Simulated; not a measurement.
# AlNH (doublet): inputs that go wrong

2 inputs are run for AlNH (doublet) as typed; the log has to tell whether the result can be used and what must change.

Computed with an electronic-structure code, Gaussian basis. Level: the settings change from run to run.

32 further runs of the same task are left out: 8 for a known fault of the program, 7 that didn't finish, 17 set aside as unsound or not needed.

### 1 The system

The geometry is a PBE0/def2-TZVP stationary point (not a proven minimum) of the parent state, kept for this charge and spin.

3 atoms, charge 0, spin multiplicity 2.

Atoms are counted from 1 here; the program's logs count them from 0.

Bond lengths: Al1–N2 1.919 Å, Al1–H3 1.612 Å. Angles: N2–Al1–H3 112.5°.

As a file:

```
Al    0.0000   -0.1047    0.6174
N     0.0000    0.1075   -1.2897
H     0.0000    1.3076    1.3949
```

### 2 Attempt 1

The input, in.yaml:

```yaml
crystal:
  periodic: [false, false, false]
  atoms:
    - {symbol: Al, position_ang: [0.000000, 0.107524, -0.989743]}
    - {symbol: N, position_ang: [0.000000, 0.107524, -1.289743]}
    - {symbol: H, position_ang: [0.000000, 1.307572, 1.394905]}
basis:
  gaussian: {orbitals: "6-31G*"}
magnetization: {spin_polarized: false, initial_magnetization: 1}
correlation: {active_space: {window: {electrons: 3, orbitals: 7}, states: [{multiplicity: 2, weights: [0.5, 1, 0.5]}], root: 1}}
```

Run with:

```
> dft run in.yaml --threads 1 --pin off --events-out ev --progress --plain --max-ram 2393MiB
```

The log of the run:

```text
Functional definition: HF
  name "HF"
  cite "Fock, Z. Phys. 61, 126 (1930) doi:10.1007/BF01340294"
  parent pbe
  exchange = exact_x
  correlation = 0
567 factors; integrals over basis functions are off by at most 9.3e-8 eV
mean field evaluation 1: about -6999.4956 eV, gradient 5.3e1 eV
mean field evaluation 2: about -6999.5980 eV, gradient 5.2e1 eV
mean field evaluation 4: about -7004.0109 eV, gradient 4.5e0 eV
mean field evaluation 8: about -7004.0523 eV, gradient 1.3e-4 eV
a density is far from that of the atoms, so the factors are made again for it
644 factors; integrals over basis functions are off by at most 4.9e-8 eV
mean field evaluation 16: about -7003.3239 eV, gradient 2.1e1 eV
mean field -7004.05226855 eV, -257.3941733519 hartree, gradient 1.5e-6 eV, S^2 0.750000; 1 other end points of the search recorded, 0 dependent functions left out
reference -7004.05226855 eV, -257.3941733519 hartree; 11, 10 occupied and 25, 26 virtual orbitals, 644 factors
state -7004.63821918 eV, -257.4157066404 hartree
state -6999.01942707 eV, -257.2092198389 hartree
state -6998.52791700 eV, -257.1911571770 hartree
Total energy: -6999.01942707 eV, -257.2092198389 hartree
```

Wall time 4.4 s (1 thread of Arm Neoverse V1, shared host).

**Diagnosis.** The run converged, which proves nothing about the input. One atom lies on top of another. The shortest distance is 0.30 Å, against 1.61 Å in the geometry of step 1. Its energy belongs to another geometry. Fix: restore its position.

### 3 Attempt 2

The input, in.yaml:

```yaml
crystal:
  periodic: [false, false, false]
  atoms:
    - {symbol: Al, position_ang: [0.050000, 0.107524, -0.989743]}
    - {symbol: N, position_ang: [0.000000, 0.107524, -1.289743]}
    - {symbol: H, position_ang: [0.000000, 1.307572, 1.394905]}
basis:
  gaussian: {orbitals: def2-SVP}
magnetization: {spin_polarized: false, initial_magnetization: 1}
correlation: {active_space: {window: {electrons: 5, orbitals: 8}}}
```

Launched as before.

The log of the run:

```text
Functional definition: HF
  name "HF"
  cite "Fock, Z. Phys. 61, 126 (1930) doi:10.1007/BF01340294"
  parent pbe
  exchange = exact_x
  correlation = 0
355 factors; integrals over basis functions are off by at most 3.8e-4 eV
mean field evaluation 1: about -7011.2307 eV, gradient 4.6e1 eV
mean field evaluation 2: about -7011.8421 eV, gradient 4.6e1 eV
mean field evaluation 4: about -7015.7128 eV, gradient 3.8e0 eV
mean field evaluation 8: about -7015.7495 eV, gradient 1.1e-1 eV
a density is far from that of the atoms, so the factors are made again for it
388 factors; integrals over basis functions are off by at most 3.5e-4 eV
mean field evaluation 16: about -7015.7499 eV, gradient 1.8e-3 eV
mean field evaluation 32: about -7015.7499 eV, gradient 9.7e-7 eV
mean field -7015.74987808 eV, -257.8240525735 hartree, gradient 2.6e-6 eV, S^2 0.750000; 1 other end points of the search recorded, 0 dependent functions left out
reference -7015.74987808 eV, -257.8240525735 hartree; 11, 10 occupied and 26, 27 virtual orbitals, 388 factors
state -7017.75708381 eV, -257.8978160236 hartree
Total energy: -7017.75708381 eV, -257.8978160236 hartree
```

It took 7 s on 1 thread of Arm Neoverse V1, shared host.

**Diagnosis.** The run converged, which proves nothing about the input. One atom lies on top of another. The shortest distance is 0.30 Å, against 1.61 Å in the geometry of step 1. Its energy belongs to another geometry. To mend it, restore its position.

### 4 Summary

```tsv
attempt	level	ended	cause	time
1	CASSCF(3,7)/6-31G*	converged	one atom lies on top of another	4.4 s
2	CASSCF(5,8)/def2-SVP	converged	one atom lies on top of another	7 s
```

2 converged. The input that converges on a wrong geometry or spin is the dangerous one: no error points at it, so geometry and ⟨S²⟩ have to be checked.
